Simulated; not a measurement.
Bulk modulus B0 of some III–V compounds, all zinc-blende

Method: r²SCAN (plane waves, PAW). References are measured values corrected to a static lattice.

Values in GPa.

```csv
solid,reference,r²SCAN,error (%)
zinc-blende GaAs,76.7,72.3,-5.7
zinc-blende BP,176 (168–176),169,-4.0
zinc-blende GaP,89.6,87.7,-2.1
cubic BN,410 (388–410),392,-4.4
zinc-blende InSb,46.1,43.3,-6.1
zinc-blende InP,72,68.3,-5.1
zinc-blende InAs,58.6,57.2,-2.4
```

Over these 7 solids the mean error is -4.3 %, the mean absolute error 4.3 % (median 4.4 %), and the worst case zinc-blende InSb at -6.1 %; the value is too low in 7 of 7 cases.

All these references are brought to a static lattice.

Spin–orbit coupling is left out, also for the solids with elements from indium on (zinc-blende InSb, zinc-blende InP, zinc-blende InAs); its size isn't shown.

Brackets give the range of the sources taken for a reference, where it is wide; it can hold other temperatures.

Differences are worked out from the printed values.

Each level is taken at its own relaxed cell. The program's density-functional and Hartree–Fock values are scalar-relativistic unless marked +SOC, with PAW data made under PBE.

Not in this set, of the III–V compounds with a reference value in our tables and a result at some level: 3 for a reference at room or unstated temperature; 1 for no value at r²SCAN (not run, a failed fit, an unstable or unbound cell, or a value held back for tests); 1 for a high-temperature or high-pressure phase; 1 for sources at odds. These can be a level's best or worst cases. At least 2 more with a reference value are held back for tests. Solids without a released value at any level aren't counted. Layered and molecular crystals are counted apart.

References as tabulated in Mejia-Rodriguez and Trickey (2018), arXiv:1807.09216; Goldzak et al. (2022), arXiv:2208.04865.
